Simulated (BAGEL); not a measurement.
# NOF (nitrosyl fluoride) at HF/def2-TZVPP (density fitting with cc-pvqz-jkfit)

What is the energy change on altering one bond length of NOF (nitrosyl fluoride) at HF/def2-TZVPP (density fitting with cc-pvqz-jkfit)? 

The results are computed with BAGEL 1.2.2.

4 further runs of the same task are left out: 1 that didn't finish, 3 set aside as unsound or not needed. Runs told in other sessions of the task aren't counted.

**The experiment to reproduce.**

NIST CCCBDB; in doubt, as an older value, an estimate or one at odds with other calculations quotes, for the gas: dipole moment 1.81 D.

The results are compared with them further down.

**1. The system as given**

NOF: 3 atoms, total charge 0, spin state singlet. SMILES: `O=NF`. Geometry: relaxed at PBE0-D4/def2-TZVP.

Bond lengths: O1–N2 1.127 Å, N2–F3 1.483 Å. Angles: O1–N2–F3 110.4°.

**2. The energy at HF/def2-TZVPP (density fitting with cc-pvqz-jkfit)**

File calc.json:

```json
{ "bagel" : [

{
  "title" : "molecule",
  "basis" : "tzvpp",
  "df_basis" : "cc-pvqz-jkfit",
  "angstrom" : true,
  "geometry" : [
    { "atom" : "O", "xyz" : [       0.868350,       0.242970,       0.504740 ] },
    { "atom" : "N", "xyz" : [       0.148930,      -0.482540,       0.029910 ] },
    { "atom" : "F", "xyz" : [      -1.017290,       0.239580,      -0.534650 ] }
  ]
},

{ "title" : "hf" },

{ "title" : "print", "file" : "orbitals.molden", "orbitals" : true }

]}
```

Launch:

```bash
$ BAGEL_NUM_THREADS=1 BAGEL calc.json > calc.out
```

Output:

```text
* using 1 threads per process

  ===============================================================
  ===============================================================

  *** Geometry ***

  { "atom" : "O", "xyz" : [      1.640944,      0.459147,      0.953820 ] },
  { "atom" : "N", "xyz" : [      0.281437,     -0.911868,      0.056522 ] },
  { "atom" : "F", "xyz" : [     -1.922399,      0.452741,     -1.010342 ] },

  Number of auxiliary basis functions:      318

  Since a DF basis is specified, we compute 2- and 3-index integrals:
    o Being stored without compression. Storage requirement is 0.022 GB

  Number of basis functions:       93
  Number of electrons      :       24

    * METHOD: MOLECULE                             0.11

  *** RHF ***

  === Nuclear Repulsion ===
    66.4729216950

      * DIIS with orbital gradients will be used.

  === RHF iteration (tzvpp) ===
      0       -228.50088747          0.02658902           0.02
      1       -228.56845946          0.02412850           0.02
      2       -228.71727488          0.00182028           0.02
      3       -228.72044961          0.00084514           0.02
      4       -228.72130267          0.00041800           0.02
      5       -228.72159747          0.00014408           0.02
      6       -228.72161992          0.00008643           0.03
      7       -228.72162274          0.00002080           0.03
      8       -228.72162313          0.00000910           0.03
      9       -228.72162320          0.00000293           0.03
     10       -228.72162320          0.00000148           0.03
     11       -228.72162320          0.00000052           0.03
     12       -228.72162320          0.00000024           0.03
     13       -228.72162320          0.00000008           0.02
     14       -228.72162320          0.00000005           0.02
     15       -228.72162320          0.00000002           0.02
     16       -228.72162320          0.00000001           0.03
    * SCF iteration converged.

    * Permanent dipole moment:
           (   -0.528025,     0.266219,    -0.262178) a.u.

    * METHOD: HF                                   0.52

    * METHOD: PRINT                                0.02

  ===============================================================
```

Wall time 0.79 s (1 thread of Arm Neoverse V1, shared host).

**3. The distorted shape**

File job.json:

```json
{ "bagel": [

{
  "title": "molecule",
  "basis": "tzvpp",
  "df_basis": "cc-pvqz-jkfit",
  "angstrom": true,
  "geometry": [
    { "atom": "O", "xyz": [       1.801337,      -0.334733,       0.956393 ] },
    { "atom": "N", "xyz": [       1.081917,      -1.060243,       0.481563 ] },
    { "atom": "F", "xyz": [      -1.017290,       0.239580,      -0.534650 ] }
  ]
},

{ "title": "hf" },

{ "title": "print", "file": "orbitals.molden", "orbitals": true }

]}
```

Launch:

```bash
$ BAGEL_NUM_THREADS=1 BAGEL job.json > job.out
```

Output:

```text
* using 1 threads per process

  ===============================================================
  ===============================================================

  *** Geometry ***

  { "atom" : "O", "xyz" : [      3.404034,     -0.632554,      1.807321 ] },
  { "atom" : "N", "xyz" : [      2.044527,     -2.003569,      0.910022 ] },
  { "atom" : "F", "xyz" : [     -1.922399,      0.452741,     -1.010342 ] },

  Number of auxiliary basis functions:      318

  Since a DF basis is specified, we compute 2- and 3-index integrals:
    o Being stored without compression. Storage requirement is 0.022 GB

  Number of basis functions:       93
  Number of electrons      :       24

    * METHOD: MOLECULE                             0.10

  *** RHF ***

  === Nuclear Repulsion ===
    50.5477780665

      * DIIS with orbital gradients will be used.

  === RHF iteration (tzvpp) ===
      0       -228.27729357          0.02793574           0.02
      1       -222.81879598          0.07789071           0.02
      2       -228.48051738          0.01692892           0.02
      3       -228.55851158          0.00824431           0.02
      4       -228.58429990          0.00368246           0.02
      5       -228.59265474          0.00112356           0.02
      6       -228.59434372          0.00058491           0.02
      7       -228.59531110          0.00024100           0.02
      8       -228.59545265          0.00009692           0.03
      9       -228.59548333          0.00004938           0.03
     10       -228.59548545          0.00003234           0.03
     11       -228.59548739          0.00001390           0.03
     12       -228.59548774          0.00000639           0.02
     13       -228.59548784          0.00000350           0.02
     14       -228.59548789          0.00000089           0.02
     15       -228.59548789          0.00000053           0.02
     16       -228.59548789          0.00000035           0.02
     17       -228.59548789          0.00000021           0.02
     18       -228.59548789          0.00000013           0.02
     19       -228.59548789          0.00000006           0.02
     20       -228.59548789          0.00000003           0.02
     21       -228.59548789          0.00000002           0.02
     22       -228.59548789          0.00000001           0.03
    * SCF iteration converged.

    * Permanent dipole moment:
           (   -3.370769,     1.506894,    -1.694487) a.u.

    * METHOD: HF                                   0.63

    * METHOD: PRINT                                0.02

  ===============================================================
```

Wall time 0.89 s (1 thread of Arm Neoverse V1, shared host).

**4. Summary of results**

At HF/def2-TZVPP (density fitting with cc-pvqz-jkfit):

| quantity | value |
| --- | --- |
| first shape: total energy | -228.72162 Eh |
| first shape: dipole moment | 1.64 D |
| first shape: HOMO energy | -14.00 eV |
| first shape: LUMO energy | 1.63 eV |
| first shape: HOMO–LUMO gap | 15.63 eV |
| distorted shape: total energy | -228.59549 Eh |
| distorted shape: dipole moment | 10.33 D |
| distorted shape: HOMO energy | -10.29 eV |
| distorted shape: LUMO energy | -2.45 eV |
| distorted shape: HOMO–LUMO gap | 7.84 eV |
| energy change with the N2–F3 bond stretched from 1.483 to 2.670 Å | 3.432 eV |

**Reading.** One bond (distorted shape) is far stretched, which a spin-restricted single reference describes badly; a broken-symmetry solution may lie lower. With the N2–F3 bond stretched from 1.483 to 2.670 Å the energy rises by 3.43 eV (331 kJ/mol). The first shape isn't relaxed at this level, so the change isn't measured from a minimum. A restricted reference can't describe the breaking bond well at this length. Experiment gives 1.81 D for the dipole moment (NIST CCCBDB; in doubt, as an older value, an estimate or one at odds with other calculations), so the computed value is 0.17 D (9 %) too low.
